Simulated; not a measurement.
# C₂HSi (doublet): PBE, BLYP, r2SCAN, B97M-V, PBE0, B3LYP, wB97M-V, B2PLYP over vertical spin and charge gaps, def2-QZVPP, part 2 of 3

Gaussian basis; def2-QZVPP, all electrons in the functionals, frozen cores in the correlation of double hybrids and RPA. The steps go on from the part before.

## (14) B97M-V, charge 0, doublet

in.yaml reads:

```yaml
crystal:
  periodic: [false, false, false]
  atoms:
    - {symbol: C, position_ang: [0.000000, 0.000000, 0.794175]}
    - {symbol: C, position_ang: [0.000000, 0.000000, -0.427825]}
    - {symbol: Si, position_ang: [0.000000, 0.000000, -2.227125]}
    - {symbol: H, position_ang: [0.000000, 0.000000, 1.860775]}
basis:
  gaussian: {orbitals: "def2-QZVPP.json"}
magnetization: {spin_polarized: true, initial_magnetization: 1}
hamiltonian: {xc: {name: B97M-V}}
```

Launch:

```console
dft run in.yaml --threads 1 --pin off --events-out ev --progress --plain --max-ram 2393MiB
```

The program printed (excerpt; [...] marks lines left out):

```text
Functional definition: B97M-V
  name "B97M-V"
  cite "Mardirossian & Head-Gordon, J. Chem. Phys. 142, 074111 (2015) doi:10.1063/1.4907719"
  cite "Becke, J. Chem. Phys. 107, 8554 (1997) doi:10.1063/1.475007"
  cite "Vydrov & Van Voorhis, J. Chem. Phys. 133, 244103 (2010) doi:10.1063/1.3521275"
  # Of w^i u^j: cxij and so on, Table III.
[...]
  gx(w, u) = cx00 + cx01*u + cx02*u^2 + (cx10 + cx11*u)*w
[...]
  gos(w, u) = cos00 + cos01*u + cos03*u^3 + cos10*w + cos32*w^3*u^2
[...]
      + integral(e_c_pw_mod_opposite_spin*gos(b97_w_opposite, b97_u_opposite)) + vv10(b, c)
753 factors; their error is unknown
[...]
mean field -9963.13168928 eV, -366.1383363279 hartree, gradient 2.7e-5 eV, S^2 0.760019; 1 other end points of the search recorded, 0 dependent functions left out
reference -9963.13174385 eV, -366.1383383331 hartree; 14, 13 occupied and 200, 201 virtual orbitals, 753 factors
Total energy: -9963.13174385 eV, -366.1383383331 hartree
```

Run time: 29 s. Hardware: 1 thread of Arm Neoverse V1, shared host; peak memory 0.47 GiB.

From the report: ⟨S²⟩ of the determinant 0.760 (pure doublet: 0.75).

## (15) B97M-V, charge 0, quartet

Changes to in.yaml since step 14:

```diff
@@ -9,3 +9,3 @@
   gaussian: {orbitals: "def2-QZVPP.json"}
-magnetization: {spin_polarized: true, initial_magnetization: 1}
+magnetization: {spin_polarized: true, initial_magnetization: 3}
 hamiltonian: {xc: {name: B97M-V}}
```

The command is unchanged.

The program printed (excerpt; [...] marks lines left out):

```text
Functional definition: B97M-V
  name "B97M-V"
  cite "Mardirossian & Head-Gordon, J. Chem. Phys. 142, 074111 (2015) doi:10.1063/1.4907719"
  cite "Becke, J. Chem. Phys. 107, 8554 (1997) doi:10.1063/1.475007"
  cite "Vydrov & Van Voorhis, J. Chem. Phys. 133, 244103 (2010) doi:10.1063/1.3521275"
  # Of w^i u^j: cxij and so on, Table III.
[...]
  gx(w, u) = cx00 + cx01*u + cx02*u^2 + (cx10 + cx11*u)*w
[...]
  gos(w, u) = cos00 + cos01*u + cos03*u^3 + cos10*w + cos32*w^3*u^2
[...]
      + integral(e_c_pw_mod_opposite_spin*gos(b97_w_opposite, b97_u_opposite)) + vv10(b, c)
753 factors; their error is unknown
[...]
mean field -9960.63598098 eV, -366.0466207395 hartree, gradient 1.3e-5 eV, S^2 3.761150; 4 other end points of the search recorded, 0 dependent functions left out
reference -9960.63603712 eV, -366.0466228025 hartree; 15, 12 occupied and 199, 202 virtual orbitals, 753 factors
Total energy: -9960.63603712 eV, -366.0466228025 hartree
```

Wall time 51 s (1 thread of Arm Neoverse V1, shared host); peak memory 0.51 GiB.

From the report: ⟨S²⟩ of the determinant 3.761 (pure quartet: 3.75).

From charge 0, doublet: +2.496 eV.

## (16) B97M-V, charge 1, singlet

Changes to in.yaml since step 15:

```diff
@@ -9,3 +9,4 @@
   gaussian: {orbitals: "def2-QZVPP.json"}
-magnetization: {spin_polarized: true, initial_magnetization: 3}
+total_charge: 1
+magnetization: {spin_polarized: true, initial_magnetization: 0}
 hamiltonian: {xc: {name: B97M-V}}
```

Launched as before.

The program printed (excerpt; [...] marks lines left out):

```text
Functional definition: B97M-V
  name "B97M-V"
  cite "Mardirossian & Head-Gordon, J. Chem. Phys. 142, 074111 (2015) doi:10.1063/1.4907719"
  cite "Becke, J. Chem. Phys. 107, 8554 (1997) doi:10.1063/1.475007"
  cite "Vydrov & Van Voorhis, J. Chem. Phys. 133, 244103 (2010) doi:10.1063/1.3521275"
  # Of w^i u^j: cxij and so on, Table III.
[...]
  gx(w, u) = cx00 + cx01*u + cx02*u^2 + (cx10 + cx11*u)*w
[...]
  gos(w, u) = cos00 + cos01*u + cos03*u^3 + cos10*w + cos32*w^3*u^2
[...]
      + integral(e_c_pw_mod_opposite_spin*gos(b97_w_opposite, b97_u_opposite)) + vv10(b, c)
753 factors; their error is unknown
[...]
mean field -9955.84822758 eV, -365.8706740472 hartree, gradient 5.9e-6 eV, S^2 0.000000; 0 other end points of the search recorded, 0 dependent functions left out
reference -9955.84828300 eV, -365.8706760838 hartree; 13, 13 occupied and 201, 201 virtual orbitals, 753 factors
Total energy: -9955.84828300 eV, -365.8706760838 hartree
```

It took 21 s on 1 thread of Arm Neoverse V1, shared host; peak memory 0.34 GiB.

From the report: ⟨S²⟩ of the determinant 0.000 (pure singlet: 0.00).

From charge 0, doublet: +7.283 eV.

## (17) B97M-V, charge 1, triplet

Changes to in.yaml since step 16:

```diff
@@ -10,3 +10,3 @@
 total_charge: 1
-magnetization: {spin_polarized: true, initial_magnetization: 0}
+magnetization: {spin_polarized: true, initial_magnetization: 2}
 hamiltonian: {xc: {name: B97M-V}}
```

The command is unchanged.

The program printed (excerpt; [...] marks lines left out):

```text
Functional definition: B97M-V
  name "B97M-V"
  cite "Mardirossian & Head-Gordon, J. Chem. Phys. 142, 074111 (2015) doi:10.1063/1.4907719"
  cite "Becke, J. Chem. Phys. 107, 8554 (1997) doi:10.1063/1.475007"
  cite "Vydrov & Van Voorhis, J. Chem. Phys. 133, 244103 (2010) doi:10.1063/1.3521275"
  # Of w^i u^j: cxij and so on, Table III.
[...]
  gx(w, u) = cx00 + cx01*u + cx02*u^2 + (cx10 + cx11*u)*w
[...]
  gos(w, u) = cos00 + cos01*u + cos03*u^3 + cos10*w + cos32*w^3*u^2
[...]
      + integral(e_c_pw_mod_opposite_spin*gos(b97_w_opposite, b97_u_opposite)) + vv10(b, c)
753 factors; their error is unknown
[...]
mean field -9952.71517386 eV, -365.7555364466 hartree, gradient 7.2e-6 eV, S^2 2.018183; 14 other end points of the search recorded, 0 dependent functions left out
reference -9952.71523555 eV, -365.7555387139 hartree; 14, 12 occupied and 200, 202 virtual orbitals, 753 factors
Total energy: -9952.71523555 eV, -365.7555387139 hartree
```

Run time: 3.4 min. Hardware: 1 thread of Arm Neoverse V1, shared host; peak memory 0.66 GiB.

From the report: ⟨S²⟩ of the determinant 2.018 (pure triplet: 2.00).

From charge 0, doublet: +10.417 eV.

## (18) PBE0, charge 0, doublet

Changes to in.yaml since step 17:

```diff
@@ -9,4 +9,4 @@
   gaussian: {orbitals: "def2-QZVPP.json"}
-total_charge: 1
-magnetization: {spin_polarized: true, initial_magnetization: 2}
-hamiltonian: {xc: {name: B97M-V}}
+magnetization: {spin_polarized: true, initial_magnetization: 1}
+hamiltonian: {xc: {name: PBE0}}
+output: {orbitals: {seedname: orbitals}}
```

The command is unchanged.

The program printed (excerpt; [...] marks lines left out):

```text
Functional definition: PBE0
  name "PBE0"
  cite "Adamo & Barone, J. Chem. Phys. 110, 6158 (1999) doi:10.1063/1.478522"
  cite "Perdew, Burke & Ernzerhof, Phys. Rev. Lett. 77, 3865 (1996) doi:10.1103/PhysRevLett.77.3865"
  parent pbe
[...]
773 factors; their error is unknown
[...]
mean field -9959.04005397 eV, -365.9879715036 hartree, gradient 4.1e-5 eV, S^2 0.764978; 1 other end points of the search recorded, 0 dependent functions left out
reference -9959.04008203 eV, -365.9879725349 hartree; 14, 13 occupied and 200, 201 virtual orbitals, 773 factors
Total energy: -9959.04008203 eV, -365.9879725349 hartree
```

It took 10 s on 1 thread of Arm Neoverse V1, shared host; peak memory 0.41 GiB.

From the report: ⟨S²⟩ of the determinant 0.765 (pure doublet: 0.75).

## (19) PBE0, charge 0, quartet

Changes to in.yaml since step 18:

```diff
@@ -9,3 +9,3 @@
   gaussian: {orbitals: "def2-QZVPP.json"}
-magnetization: {spin_polarized: true, initial_magnetization: 1}
+magnetization: {spin_polarized: true, initial_magnetization: 3}
 hamiltonian: {xc: {name: PBE0}}
```

The command is unchanged.

The program printed (excerpt; [...] marks lines left out):

```text
Functional definition: PBE0
  name "PBE0"
  cite "Adamo & Barone, J. Chem. Phys. 110, 6158 (1999) doi:10.1063/1.478522"
  cite "Perdew, Burke & Ernzerhof, Phys. Rev. Lett. 77, 3865 (1996) doi:10.1103/PhysRevLett.77.3865"
  parent pbe
[...]
773 factors; their error is unknown
[...]
mean field -9956.78258774 eV, -365.9050111498 hartree, gradient 5.9e-5 eV, S^2 3.767695; 0 other end points of the search recorded, 0 dependent functions left out
reference -9956.78261762 eV, -365.9050122481 hartree; 15, 12 occupied and 199, 202 virtual orbitals, 773 factors
Total energy: -9956.78261762 eV, -365.9050122481 hartree
```

Run time: 8 s. Hardware: 1 thread of Arm Neoverse V1, shared host; peak memory 0.4 GiB.

From the report: ⟨S²⟩ of the determinant 3.768 (pure quartet: 3.75).

From charge 0, doublet: +2.257 eV.

## (20) PBE0, charge 1, singlet

Changes to in.yaml since step 19:

```diff
@@ -9,3 +9,4 @@
   gaussian: {orbitals: "def2-QZVPP.json"}
-magnetization: {spin_polarized: true, initial_magnetization: 3}
+total_charge: 1
+magnetization: {spin_polarized: true, initial_magnetization: 0}
 hamiltonian: {xc: {name: PBE0}}
```

Same command.

The program printed (excerpt; [...] marks lines left out):

```text
Functional definition: PBE0
  name "PBE0"
  cite "Adamo & Barone, J. Chem. Phys. 110, 6158 (1999) doi:10.1063/1.478522"
  cite "Perdew, Burke & Ernzerhof, Phys. Rev. Lett. 77, 3865 (1996) doi:10.1103/PhysRevLett.77.3865"
  parent pbe
[...]
773 factors; their error is unknown
[...]
mean field -9951.62210721 eV, -365.7153669881 hartree, gradient 1.8e-5 eV, S^2 0.000000; 0 other end points of the search recorded, 0 dependent functions left out
reference -9951.62213538 eV, -365.7153680236 hartree; 13, 13 occupied and 201, 201 virtual orbitals, 773 factors
Total energy: -9951.62213538 eV, -365.7153680236 hartree
```

Wall time 8 s (1 thread of Arm Neoverse V1, shared host); peak memory 0.41 GiB.

From the report: ⟨S²⟩ of the determinant 0.000 (pure singlet: 0.00).

From charge 0, doublet: +7.418 eV.

## (21) PBE0, charge 1, triplet

Changes to in.yaml since step 20:

```diff
@@ -10,3 +10,3 @@
 total_charge: 1
-magnetization: {spin_polarized: true, initial_magnetization: 0}
+magnetization: {spin_polarized: true, initial_magnetization: 2}
 hamiltonian: {xc: {name: PBE0}}
```

Same command.

The program printed (excerpt; [...] marks lines left out):

```text
Functional definition: PBE0
  name "PBE0"
  cite "Adamo & Barone, J. Chem. Phys. 110, 6158 (1999) doi:10.1063/1.478522"
  cite "Perdew, Burke & Ernzerhof, Phys. Rev. Lett. 77, 3865 (1996) doi:10.1103/PhysRevLett.77.3865"
  parent pbe
[...]
773 factors; their error is unknown
[...]
mean field -9948.70502391 eV, -365.6081661541 hartree, gradient 1.9e-5 eV, S^2 2.015550; 2 other end points of the search recorded, 0 dependent functions left out
reference -9948.70505634 eV, -365.6081673461 hartree; 14, 12 occupied and 200, 202 virtual orbitals, 773 factors
Total energy: -9948.70505634 eV, -365.6081673461 hartree
```

It took 13 s on 1 thread of Arm Neoverse V1, shared host; peak memory 0.41 GiB.

From the report: ⟨S²⟩ of the determinant 2.016 (pure triplet: 2.00).

From charge 0, doublet: +10.335 eV.

## (22) B3LYP, charge 0, doublet

Changes to in.yaml since step 21:

```diff
@@ -9,5 +9,3 @@
   gaussian: {orbitals: "def2-QZVPP.json"}
-total_charge: 1
-magnetization: {spin_polarized: true, initial_magnetization: 2}
-hamiltonian: {xc: {name: PBE0}}
-output: {orbitals: {seedname: orbitals}}
+magnetization: {spin_polarized: true, initial_magnetization: 1}
+hamiltonian: {xc: {name: B3LYP}}
```

Same command.

The program printed (excerpt; [...] marks lines left out):

```text
Functional definition: B3LYP
  name "B3LYP"
  cite "Stephens, Devlin, Chabalowski & Frisch, J. Phys. Chem. 98, 11623 (1994) doi:10.1021/j100096a001"
  cite "Becke, Phys. Rev. A 38, 3098 (1988) doi:10.1103/PhysRevA.38.3098"
  cite "Lee, Yang & Parr, Phys. Rev. B 37, 785 (1988) doi:10.1103/PhysRevB.37.785"
  cite "Vosko, Wilk & Nusair, Can. J. Phys. 58, 1200 (1980) doi:10.1139/p80-159"
[...]
768 factors; their error is unknown
[...]
mean field -9965.77877874 eV, -366.2356150714 hartree, gradient 7.4e-5 eV, S^2 0.760514; 2 other end points of the search recorded, 0 dependent functions left out
reference -9965.77898464 eV, -366.2356226379 hartree; 14, 13 occupied and 200, 201 virtual orbitals, 768 factors
Total energy: -9965.77898464 eV, -366.2356226379 hartree
```

Run time: 16 s. Hardware: 1 thread of Arm Neoverse V1, shared host; peak memory 0.42 GiB.

From the report: ⟨S²⟩ of the determinant 0.761 (pure doublet: 0.75).

## (23) B3LYP, charge 0, quartet

Changes to in.yaml since step 22:

```diff
@@ -9,3 +9,3 @@
   gaussian: {orbitals: "def2-QZVPP.json"}
-magnetization: {spin_polarized: true, initial_magnetization: 1}
+magnetization: {spin_polarized: true, initial_magnetization: 3}
 hamiltonian: {xc: {name: B3LYP}}
```

Same command.

The program printed (excerpt; [...] marks lines left out):

```text
Functional definition: B3LYP
  name "B3LYP"
  cite "Stephens, Devlin, Chabalowski & Frisch, J. Phys. Chem. 98, 11623 (1994) doi:10.1021/j100096a001"
  cite "Becke, Phys. Rev. A 38, 3098 (1988) doi:10.1103/PhysRevA.38.3098"
  cite "Lee, Yang & Parr, Phys. Rev. B 37, 785 (1988) doi:10.1103/PhysRevB.37.785"
  cite "Vosko, Wilk & Nusair, Can. J. Phys. 58, 1200 (1980) doi:10.1139/p80-159"
[...]
768 factors; their error is unknown
[...]
mean field -9963.19170503 eV, -366.1405418660 hartree, gradient 4.1e-5 eV, S^2 3.762700; 1 other end points of the search recorded, 0 dependent functions left out
reference -9963.19191109 eV, -366.1405494386 hartree; 15, 12 occupied and 199, 202 virtual orbitals, 768 factors
Total energy: -9963.19191109 eV, -366.1405494386 hartree
```

It took 10 s on 1 thread of Arm Neoverse V1, shared host; peak memory 0.4 GiB.

From the report: ⟨S²⟩ of the determinant 3.763 (pure quartet: 3.75).

From charge 0, doublet: +2.587 eV.

## (24) B3LYP, charge 1, singlet

Changes to in.yaml since step 23:

```diff
@@ -9,3 +9,4 @@
   gaussian: {orbitals: "def2-QZVPP.json"}
-magnetization: {spin_polarized: true, initial_magnetization: 3}
+total_charge: 1
+magnetization: {spin_polarized: true, initial_magnetization: 0}
 hamiltonian: {xc: {name: B3LYP}}
```

Launched as before.

The program printed (excerpt; [...] marks lines left out):

```text
Functional definition: B3LYP
  name "B3LYP"
  cite "Stephens, Devlin, Chabalowski & Frisch, J. Phys. Chem. 98, 11623 (1994) doi:10.1021/j100096a001"
  cite "Becke, Phys. Rev. A 38, 3098 (1988) doi:10.1103/PhysRevA.38.3098"
  cite "Lee, Yang & Parr, Phys. Rev. B 37, 785 (1988) doi:10.1103/PhysRevB.37.785"
  cite "Vosko, Wilk & Nusair, Can. J. Phys. 58, 1200 (1980) doi:10.1139/p80-159"
[...]
768 factors; their error is unknown
[...]
mean field -9958.44784749 eV, -365.9662083169 hartree, gradient 3.3e-5 eV, S^2 0.000000; 0 other end points of the search recorded, 0 dependent functions left out
reference -9958.44805799 eV, -365.9662160525 hartree; 13, 13 occupied and 201, 201 virtual orbitals, 768 factors
Total energy: -9958.44805799 eV, -365.9662160525 hartree
```

It took 9 s on 1 thread of Arm Neoverse V1, shared host; peak memory 0.4 GiB.

From the report: ⟨S²⟩ of the determinant 0.000 (pure singlet: 0.00).

From charge 0, doublet: +7.331 eV.

## (25) B3LYP, charge 1, triplet

Changes to in.yaml since step 24:

```diff
@@ -10,3 +10,3 @@
 total_charge: 1
-magnetization: {spin_polarized: true, initial_magnetization: 0}
+magnetization: {spin_polarized: true, initial_magnetization: 2}
 hamiltonian: {xc: {name: B3LYP}}
```

The command is unchanged.

The program printed (excerpt; [...] marks lines left out):

```text
Functional definition: B3LYP
  name "B3LYP"
  cite "Stephens, Devlin, Chabalowski & Frisch, J. Phys. Chem. 98, 11623 (1994) doi:10.1021/j100096a001"
  cite "Becke, Phys. Rev. A 38, 3098 (1988) doi:10.1103/PhysRevA.38.3098"
  cite "Lee, Yang & Parr, Phys. Rev. B 37, 785 (1988) doi:10.1103/PhysRevB.37.785"
  cite "Vosko, Wilk & Nusair, Can. J. Phys. 58, 1200 (1980) doi:10.1139/p80-159"
[...]
768 factors; their error is unknown
[...]
mean field -9955.28919129 eV, -365.8501298424 hartree, gradient 5.0e-6 eV, S^2 2.009922; 10 other end points of the search recorded, 0 dependent functions left out
reference -9955.28940824 eV, -365.8501378154 hartree; 14, 12 occupied and 200, 202 virtual orbitals, 768 factors
Total energy: -9955.28940824 eV, -365.8501378154 hartree
```

It took 57 s on 1 thread of Arm Neoverse V1, shared host; peak memory 0.6 GiB.

From the report: ⟨S²⟩ of the determinant 2.010 (pure triplet: 2.00).

From charge 0, doublet: +10.490 eV.

(Continued in part 3 of 3.)
